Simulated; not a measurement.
Given:

CdO:
```xyz
2
Lattice="0.0000 2.3451 2.3451 2.3451 0.0000 2.3451 2.3451 2.3451 0.0000" Properties=species:S:1:pos:R:3 pbc="T T T"
Cd     0.0000     0.0000     0.0000
O      2.3451     2.3451     2.3451
```

This is the PBEsol-relaxed structure.

Question: All from PBEsol (plane waves, PAW), unless another level is named. Give the electronic character.

Answer: metallic (no gap).

Question: Next, the formation energy from the elements (no fitted shifts)?

Answer: -1.04 eV/atom.

Question: Next, the density of states at the Fermi level?

Answer: 0.05 states/eV per atom (mean over ±0.08 eV).

Space group Fm-3m (rock salt). The cell was relaxed with PBEsol under the symmetry of its start; of distortions, only those at the zone centre were tested. The measured gap is 0.84 eV (lower of two indirect gaps; 0 K or low temperature; 100 K; as given in E. Menéndez-Proupin, G. Gutiérrez, E. Palmero et al., Physical Review B (2004), arXiv:cond-mat/0405700), which this level misses. The references are the lowest solids computed at this level, not always the standard phases (solids in place of the gases). Scalar-relativistic: spin–orbit coupling is off unless named, which matters more the heavier the elements.

Potentials: the later of the program's two PAW sets.
